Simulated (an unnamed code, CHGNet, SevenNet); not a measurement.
**Longitudinal phonon frequency at L of fcc Al: levels of theory against measurement**

Reference value: 323 cm⁻¹ (measured, temperature not stated, no zero-point or thermal correction; as tabulated in Savrasov and Savrasov (1996), arXiv:cond-mat/9604124).

| level (code) | value (cm⁻¹) | cell (Å³/atom) |
|---|---|---|
| CHGNet 0.3.0 (CHGNet) | 96 | 16.53 |
| SevenNet-l3i5 (SevenNet) | 265 | 16.47 |
| r²SCAN (unnamed code) | … | 15.90 |

Problem. Complete the blanks.

Solution. 
- r²SCAN (unnamed code), value (cm⁻¹): 348

Differences against the reference: CHGNet 0.3.0 -70 %, SevenNet-l3i5 -18.0 %, r²SCAN +7.7 %.

Closest of these to the reference: r²SCAN (+7.7 %). CHGNet 0.3.0 (-70 %) misses by most, and it wrongly makes fcc Al dynamically unstable, with imaginary transverse modes at X. No level tried lands within 5 %.

The reference has no zero-point or thermal correction, while the calculations are for a static lattice, so the differences are not the levels' errors alone.  Each level is taken at its own relaxed cell. The unnamed code's density-functional and Hartree–Fock values are scalar-relativistic unless marked +SOC, with PAW data made under PBE.

Machine-learned potentials (CHGNet 0.3.0, SevenNet-l3i5) are trained on DFT data, which may include these solids.

Differences are worked out from the printed values.
